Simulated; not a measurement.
With the unnamed program at the LDA level (PAW), Pt in the fcc (Cu type) structure (Fm-3m) relaxes to a = 3.894 Å. Pt has 12 nearest neighbours from 2.75 Å (cuboctahedral).

Electronic character: metallic (no gap).

The bulk modulus is 307 GPa. The relaxed-ion elastic constants in GPa are C11 = 384, C12 = 270, C44 = 91.6. The elastic constants imply a Debye temperature near 255 K.

Measured, for comparison: a (Å) 3.913 [static lattice; 0 K; as given in Daniel Mejia-Rodriguez, S. B. Trickey, Physical review. B. (2018), arXiv:1807.09216] against 3.894; B₀ (GPa) 289 [static lattice; 0 K; as given in H. Levämäki, M. P. J. Punkkinen, K. Kokko et al., Physical Review B (2014), arXiv:1402.3671] against 307; C11 (GPa) 358 [0 K or low temperature; 0 K; as given in Changle Li, Song Lu, Levente Vitos, Scripta Materialia (2021), arXiv:2102.01972] against 384. The calculation is for a static lattice.

The cell was relaxed with LDA under the symmetry of its start. No spin polarisation was allowed. As this level gives no gap, shear constants depend on the k-mesh and smearing (Fermi–Dirac, 0.1 eV here). On the denser mesh and wider smearing of the elastic run this cell carries a stress of 0.4 GPa. Spin–orbit coupling is left out wherever it is not named.

Potentials: the earlier of the program's two PAW sets. The files were generated under PBE; for other functionals the program regenerates the frozen cores, and for LDA and PBEsol the local potential too.
